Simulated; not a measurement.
According to plane-wave PAW LDA, SnO in the tetragonal phase (P4/nmm; Sn on 2c, O on 2a) relaxes to a = 3.770 Å, c = 4.662 Å. O has 4 nearest neighbours from 2.20 Å (tetrahedral). Against the elements it lies at -1.37 eV/atom, with no fitted shifts.

Electronic character: metallic (no gap).

An equation-of-state fit gives a bulk modulus of 37.8 GPa. The relaxed-ion elastic constants in GPa are C11 = 105, C12 = 88.9, C13 = 14.8, C33 = 45.3, C44 = 32.5, C66 = 90.9. The elastic constants imply a Debye temperature near 275 K. The highest mode at Γ lies at 471 cm⁻¹.

Measured, for comparison: gap (eV) 0.70 [temperature not stated; as given in David Waroquiers, Aurélien Lherbier, Anna Miglio et al., Physical Review B (2013), arXiv:1302.6756] against 0.00 (no spin–orbit coupling). The calculation is for a static lattice.

Symmetry was held in the LDA relaxation; of distortions, only those at the zone centre were tested. A crystal of weakly bound layers computed without a dispersion correction: the cell and the soft elastic constants depend strongly on that. As this level gives no gap, shear constants depend on the k-mesh and smearing (Fermi–Dirac, 0.1 eV here). As this level gives no gap, phonon frequencies hold no LO–TO term and depend on the k-mesh and smearing (Fermi–Dirac, 0.1 eV here). On the denser mesh and wider smearing of the elastic run this cell carries a stress of 0.3 GPa. The references are the lowest solids computed at this level, not always the standard phases (solids in place of the gases). Spin–orbit coupling is left out wherever it is not named.

Potentials: the later of the program's two PAW sets.
